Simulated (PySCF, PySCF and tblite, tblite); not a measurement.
# (CH3CH2)2CHF (C₅H₁₁F): conformers and averaged spectra, part 4 of 4

PySCF and tblite. Atoms count from 0. Earlier steps stand in the parts before.

### Step 23. Couplings, conformer 4: B3LYP/pcJ-1+pcSseg-1

The job: settings as JSON, then the geometry in Å.

```
{"job": {"xc": "B3LYP", "basis": {"default": "pcSseg-1", "H": "pcJ-1", "F": "pcJ-1"}, "nuclei": ["H", "F", "P", "Si", "B"], "kind": "j"}, "charge": 0, "multiplicity": 1}
C      1.847250     0.450134     0.504299
C      1.074408    -0.773498     0.038013
C     -0.019298    -0.472108    -0.972989
F      0.576696     0.028370    -2.121435
C     -1.078676     0.522102    -0.531984
C     -1.864376     0.084861     0.693177
H      1.222386     1.132436     1.100510
H      2.705336     0.161098     1.128174
H      2.231228     1.012905    -0.359119
H      0.625641    -1.303487     0.894356
H      1.762822    -1.491023    -0.436976
H     -0.511176    -1.421683    -1.255719
H     -0.594418     1.495927    -0.353430
H     -1.757007     0.672699    -1.387002
H     -1.228541     0.024695     1.589709
H     -2.674946     0.794065     0.914518
H     -2.324326    -0.905464     0.545988
```

Standard output:

```text
coarse grid: 13336 points
cycle   1  E = -296.8748527382  dE =  2.943e-01  |g| = 6.118e-01  |ddm| = 2.900e+00
cycle   2  E = -296.8257877691  dE =  4.906e-02  |g| = 8.349e-01  |ddm| = 1.092e+00
cycle   3  E = -296.9515125205  dE = -1.257e-01  |g| = 7.219e-02  |ddm| = 6.399e-01
cycle   4  E = -296.9521512919  dE = -6.388e-04  |g| = 3.956e-02  |ddm| = 6.939e-02
cycle   5  E = -296.9524610532  dE = -3.098e-04  |g| = 4.903e-03  |ddm| = 3.381e-02
cycle   6  E = -296.9524659337  dE = -4.881e-06  |g| = 1.014e-03  |ddm| = 5.551e-03
final grid: 126736 points
cycle   7  E = -297.0045439319  dE = -7.941e-05  |g| = 7.868e-03  |ddm| = 2.586e-02
cycle   8  E = -297.0045313000  dE =  1.263e-05  |g| = 1.129e-02  |ddm| = 1.357e-02
cycle   9  E = -297.0045572846  dE = -2.598e-05  |g| = 9.878e-04  |ddm| = 8.262e-03
cycle  10  E = -297.0045574224  dE = -1.378e-07  |g| = 3.369e-04  |ddm| = 9.291e-04
cycle  11  E = -297.0045574429  dE = -2.055e-08  |g| = 4.676e-05  |ddm| = 2.527e-04
cycle  12  E = -297.0045574434  dE = -4.704e-10  |g| = 1.022e-05  |ddm| = 5.564e-05
converged SCF energy = -297.0045574434

Indirect spin-spin couplings (Hz)
  i      j    bonds     total        FC       PSO       DSO        SD
  3 F    7 H    4      0.578     0.957     0.911    -1.138    -0.152
  3 F    8 H    4      0.417     0.499    -1.039     1.116    -0.159
  3 F    9 H    3     41.398    42.959     0.552    -1.955    -0.159
  3 F   10 H    3     10.691     9.296     1.849     0.085    -0.540
  3 F   11 H    2     53.648    49.279     8.650    -0.835    -3.446
  3 F   12 H    3      7.939     7.350     0.916     0.118    -0.445
  3 F   13 H    3      8.817     8.162     1.124     0.164    -0.633
  3 F   14 H    4     -1.808    -1.057     0.463    -1.162    -0.052
  3 F   15 H    4      2.755     2.813     1.047    -1.219     0.114
  3 F   16 H    4     -1.750    -1.590     0.769    -1.038     0.109
  6 H    7 H    2    -14.571   -14.464     2.277    -2.384         -
  6 H    8 H    2    -13.739   -13.648     2.113    -2.204         -
  6 H    9 H    3      5.249     5.340     0.157    -0.247         -
  6 H   10 H    3     16.561    16.953     2.285    -2.676         -
  6 H   11 H    4     -0.840    -0.558     1.314    -1.595         -
  6 H   12 H    5      0.240    -0.154    -2.148     2.542         -
  6 H   13 H    5     -0.177    -0.047     0.823    -0.953         -
  6 H   14 H    6      0.240    -0.048    -1.643     1.932         -
  7 H    8 H    2    -14.675   -14.539     2.284    -2.420         -
  7 H    9 H    3      2.976     3.113     0.428    -0.565         -
  7 H   10 H    3      5.143     5.231     0.144    -0.232         -
  7 H   11 H    4      0.233     0.451     1.427    -1.645         -
  7 H   13 H    5     -0.351    -0.133     1.298    -1.517         -
  7 H   15 H    6     -0.160    -0.009     0.810    -0.961         -
  8 H    9 H    3     16.657    17.050     2.285    -2.679         -
  8 H   10 H    3      3.086     3.221     0.367    -0.502         -
  8 H   11 H    4     -0.854    -0.568     1.441    -1.727         -
  9 H   10 H    2    -16.367   -16.388     1.785    -1.765         -
  9 H   11 H    3      2.202     2.195    -0.172     0.180         -
  9 H   12 H    4     -0.269    -0.082     0.575    -0.761         -
  9 H   13 H    4     -0.587    -0.332     1.306    -1.561         -
  9 H   14 H    5      0.211    -0.164    -2.037     2.411         -
  9 H   15 H    5      0.197     0.325     0.775    -0.902         -
 10 H   11 H    3      4.671     4.687    -0.152     0.136         -
 10 H   12 H    4     -0.782    -0.521     1.346    -1.607         -
 10 H   13 H    4      0.829     1.080     1.516    -1.767         -
 10 H   14 H    5     -0.183    -0.053     0.798    -0.928         -
 10 H   15 H    5     -0.367    -0.155     1.256    -1.468         -
 11 H   12 H    3     12.154    12.586     2.241    -2.674         -
 11 H   13 H    3      5.241     5.270    -0.060     0.031         -
 11 H   14 H    4     -0.338    -0.195     0.484    -0.627         -
 11 H   15 H    4     -0.743    -0.541     1.125    -1.327         -
 12 H   13 H    2    -14.889   -14.926     1.672    -1.635         -
 12 H   14 H    3      5.269     5.356     0.151    -0.238         -
 12 H   15 H    3      3.229     3.355     0.335    -0.460         -
 12 H   16 H    3     17.023    17.411     2.292    -2.680         -
 13 H   14 H    3     17.267    17.657     2.300    -2.690         -
 13 H   15 H    3      5.458     5.562     0.215    -0.319         -
 13 H   16 H    3      3.305     3.439     0.440    -0.574         -
 14 H   15 H    2    -14.838   -14.714     2.298    -2.421         -
 14 H   16 H    2    -13.616   -13.508     2.209    -2.317         -
 15 H   16 H    2    -14.933   -14.792     2.351    -2.492         -
```

Run time: 57 s. Hardware: 1 thread of Arm Neoverse V1, shared host; peak memory 0.97 GiB.

Key values: HOMO -8.62 eV, LUMO 0.97 eV; dipole 1.80 D.

### Step 24. Averages: properties at WP04/pcSseg-1 in chloroform

The job: settings as JSON, then the geometry in Å.

```
{"job": {"study": "conf", "smiles": "CCC(F)CC", "search": {"seed": 7249, "n_embed": 90, "ff_keep": 18, "window": 3.0, "nmax": 8, "temps": [180, 230, 298.15, 330, 400], "t_ref": 298.15, "order": 0.001, "geom": true}, "level": {"nmr": {"xc": "WP04", "basis": "pcSseg-1", "solvent": "chloroform"}, "sp": {"xc": "PBE0", "basis": "def2-TZVP", "solvent": "chloroform"}, "j": {"xc": "B3LYP", "basis": {"default": "pcSseg-1", "H": "pcJ-1", "F": "pcJ-1"}, "nuclei": ["H", "F", "P", "Si", "B"], "top": 4}}, "kind": "conf"}, "charge": 0, "multiplicity": 1}
C      2.159772    -0.496547     0.302473
C      1.273699    -0.124263    -0.875108
C     -0.209684    -0.326366    -0.628098
F     -0.872834    -0.117769    -1.828236
C     -0.815759     0.590023     0.416053
C     -2.313504     0.394039     0.581068
H      1.985953     0.153058     1.174131
H      1.986231    -1.536804     0.623162
H      3.223414    -0.407700     0.037117
H      1.539170    -0.732917    -1.754803
H      1.435905     0.927588    -1.166596
H     -0.394621    -1.381003    -0.343132
H     -0.299324     0.417307     1.374589
H     -0.595693     1.632257     0.125194
H     -2.830581     0.555352    -0.375651
H     -2.547839    -0.628455     0.918531
H     -2.731303     1.094230     1.319312
```

Standard output:

```text
conformer  sym    E(xTB)   E(DFT)   G(298.15 K)  weight  dipole/D
    1     C1      0.051    0.353    0.000   0.3801    2.161
    2     Cs      0.000    0.000    0.066   0.3401    2.109
    3     C1      0.561    0.715    0.570   0.1452    2.099
    4     C1      0.460    0.651    0.650   0.1269    2.153
    5     C1      1.285    2.415    2.316   0.0076    2.181

mean shielding (ppm) by class
class atoms           180 K      230 K   298.15 K      330 K      400 K
  0 C  0,5          159.237    159.396    159.544    159.594    159.675
  1 C  1,4          140.304    140.555    140.777    140.849     140.96
  2 C  2             73.159     73.243     73.328     73.358     73.409
  3 F  3            391.308     390.68    390.147    389.951    389.569
  4 H  6,7,8         30.509     30.518     30.526     30.529     30.533
  5 H  9,13          30.058     30.054     30.049     30.048     30.044
  6 H  10,12         30.179     30.158      30.14     30.133     30.123
  7 H  11            27.434     27.414     27.394     27.387     27.376
```

Run time: 6.5 min. Hardware: 1 thread of Arm Neoverse V1, shared host. This counts the runs that the step sums up.

The search (ETKDG and KDG, MMFF94s, GFN2-xTB) embedded 90 structures, kept 6 distinct ones after the force field and 6 after xTB; 5 were carried on (window 3.0 kcal/mol at the search's own energies). Energies: PBE0/def2-TZVP in chloroform with D3(BJ).

The conformers at 298 K:

| no. | group | mirror pair | ΔE xTB | ΔE DFT | ΔG | weight (%) | μ (D) | C0–C1–C2–F3 (°) | F3–C2–C4–C5 (°) | A, B, C (GHz) |
| --- | --- | --- | --- | --- | --- | --- | --- | --- | --- | --- |
| 1 | C1 | yes | 0.05 | 0.35 | 0.00 | 38.0 | 2.16 | -172 | 57 | 5.27, 2.24, 1.70 |
| 2 | Cs | no | 0.00 | 0.00 | 0.07 | 34.0 | 2.11 | -57 | 57 | 7.65, 1.92, 1.67 |
| 3 | C1 | yes | 0.56 | 0.71 | 0.57 | 14.5 | 2.10 | -59 | -60 | 5.83, 2.16, 1.91 |
| 4 | C1 | yes | 0.46 | 0.65 | 0.65 | 12.7 | 2.15 | 64 | 178 | 4.05, 2.76, 2.00 |
| 5 | C1 | yes | 1.28 | 2.42 | 2.32 | 0.8 | 2.18 | -151 | 177 | 3.32, 3.21, 1.79 |

Energies in kcal/mol. ΔG holds xTB vibrations and rotation, symmetry numbers and mirror pairs.

Weights (%) by temperature:

| no. | 180 K | 230 K | 298 K | 330 K | 400 K |
| --- | --- | --- | --- | --- | --- |
| 1 | 36.4 | 38.0 | 38.0 | 37.7 | 36.9 |
| 2 | 48.2 | 40.5 | 34.0 | 31.9 | 28.5 |
| 3 | 8.2 | 11.4 | 14.5 | 15.6 | 17.4 |
| 4 | 7.1 | 9.9 | 12.7 | 13.7 | 15.3 |
| 5 | 0.1 | 0.2 | 0.8 | 1.1 | 1.9 |

Other ways of weighting, at the same temperature:

| scheme | 1 | 2 | 3 | 4 | 5 | mean μ (D) |
| --- | --- | --- | --- | --- | --- | --- |
| DFT free energy | 38 | 34 | 15 | 13 | 1 | 2.13 |
| DFT energy, symmetry counted | 32 | 29 | 18 | 20 | 1 | 2.13 |
| DFT energy alone | 25 | 45 | 14 | 15 | 1 | 2.13 |
| xTB energy, symmetry counted | 39 | 21 | 16 | 19 | 5 | 2.14 |
| xTB free energy | 46 | 25 | 14 | 13 | 4 | 2.14 |
| lowest conformer only | 100 | 0 | 0 | 0 | 0 | 2.16 |
| equal weights | 20 | 20 | 20 | 20 | 20 | 2.14 |
| conformers found from three starts alone | 0 | 73 | 0 | 27 | 0 | 2.12 |

Shifts against references run at the same level (¹³C TMS 173.1, ¹H TMS 31.55, ¹⁹F CFCl3 180.0 ppm of shielding), by class of atoms, at 298 K:

| atoms | environment | no. 1 | no. 2 | no. 3 | average | measured |
| --- | --- | --- | --- | --- | --- | --- |
| C2 | sp3 CH bonded to F | 100.4 | 100.1 | 98.6 | 99.8 | – |
| C1, C4 | sp3 CH2 | 32.5 | 33.9 | 31.2 | 32.3 | – |
| C0, C5 | methyl carbon | 13.9 | 14.5 | 12.6 | 13.6 | – |
| H11 | hydrogen on an sp3 CH bonded to F | 4.08 | 4.06 | 4.35 | 4.15 | – |
| H9, H13 | hydrogen on an sp3 CH2 | 1.52 | 1.46 | 1.50 | 1.50 | – |
| H10, H12 | hydrogen on an sp3 CH2 | 1.43 | 1.27 | 1.46 | 1.41 | – |
| H6, H7, H8 and 3 more | hydrogen on a methyl carbon | 0.99 | 1.10 | 1.04 | 1.02 | – |
| F3 | fluorine on an sp3 carbon | -203.6 | -217.2 | -218.1 | -210.2 | -172.9 |

Measured: G. Saielli, R. Bini, A. Bagno, Computational 19F NMR. 2. Organic compounds, RSC Adv. 2014, ESI (exp. from Berger-Braun-Kalinowski 1994 and Everett 1995).

Couplings (Hz, B3LYP/pcJ-1+pcSseg-1; one pair named for each class, the eight largest averages at most for each number of bonds), from conformers that hold 99 % of the weight:

| pair | bonds | no. 1 | no. 2 | no. 3 | average |
| --- | --- | --- | --- | --- | --- |
| F3–H11 | 2 | 55.4 | 58.1 | 55.8 | 56.1 |
| H9–H10 | 2 | -15.0 | -15.6 | -15.7 | -15.4 |
| H6–H7 | 2 | -14.3 | -14.2 | -14.3 | -14.3 |
| F3–H10 | 3 | 22.2 | 38.4 | 22.9 | 26.2 |
| F3–H9 | 3 | 11.0 | 9.0 | 24.9 | 14.2 |
| H9–H11 | 3 | 8.0 | 12.0 | 7.1 | 8.7 |
| H6–H10 | 3 | 8.3 | 8.3 | 8.3 | 8.3 |
| H6–H9 | 3 | 8.4 | 8.0 | 8.1 | 8.2 |
| H10–H11 | 3 | 6.9 | 1.9 | 3.7 | 4.9 |
| F3–H6 | 4 | 0.4 | 1.0 | 0.7 | 0.6 |

Effective distances for nuclear Overhauser effects, ⟨r⁻⁶⟩^(−1/6) as a mean over all pairs of two classes, so longer than the nearest pair where a class holds remote atoms (Å): H9···H10 1.97; H10···H11 2.56; H9···H11 2.71; H6···H10 2.85; H6···H9 2.88; H6···H11 3.00.

### Step 25. Outcome

This closing draws on all 4 parts.

```
                                         quantity                                                value
                                       conformers  5; the first in weight is no. 1 (C1), 38 % at 298 K
                          root-mean-square dipole                                               2.13 D
averaged ¹³C shifts (WP04/pcSseg-1 in chloroform)                                 99.8, 32.3, 13.6 ppm
 averaged ¹H shifts (WP04/pcSseg-1 in chloroform)                           4.15, 1.50, 1.41, 1.02 ppm
averaged ¹⁹F shifts (WP04/pcSseg-1 in chloroform)                                           -210.2 ppm
```

**Reading.** Conformer 1 leads with 38 % at 298 K, and its share goes from 36 % at 180 K to 37 % at 400 K. It is not the lowest in DFT energy (no. 2 is): its mirror image counts too, which doubles its weight. Among conformers over 5 %, C1, C4 differ by 5.0 ppm, while the average moves by 0.7 ppm from 180 to 400 K. Against 1 measured ¹⁹F shift the average misses by 37.3 ppm, the leading conformer alone by 30.7 ppm. Vibration is missing from the shifts, so part of that gap is not the functional's. Among vicinal couplings, F3–H10 differs most between the conformers listed (22.2 for no. 1, 38.4 for no. 2, 22.9 for no. 3; average 26.2 Hz).
